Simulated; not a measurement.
A calculation on fcc Pt returned lattice constant a 3.973 Å, bulk modulus 244 GPa.

For reference: lattice constant a 3.913 Å (measured, static lattice: zero-point anharmonic expansion removed; as tabulated in Mejia-Rodriguez and Trickey (2018), arXiv:1807.09216); bulk modulus 289 GPa (measured, corrected for temperature and zero-point phonon effects; as tabulated in Levämäki et al. (2014), arXiv:1402.3671).

Question: Which level of theory produced these numbers?
A) PBEsol+SOC
B) LDA
C) PBE+SOC
D) HSE06

Answer: C, PBE+SOC

The others give: LDA 3.894 Å, 307 GPa; PBEsol+SOC 3.920 Å, 283 GPa; HSE06 3.926 Å, 277 GPa.

Unless a cell is named, each level is at its own relaxed cell (HSE06 15.13, LDA 14.76, PBE+SOC 15.68, PBEsol+SOC 15.06 Å³/atom).

The program's density-functional and Hartree–Fock values are scalar-relativistic unless marked +SOC, with PAW data made under PBE.
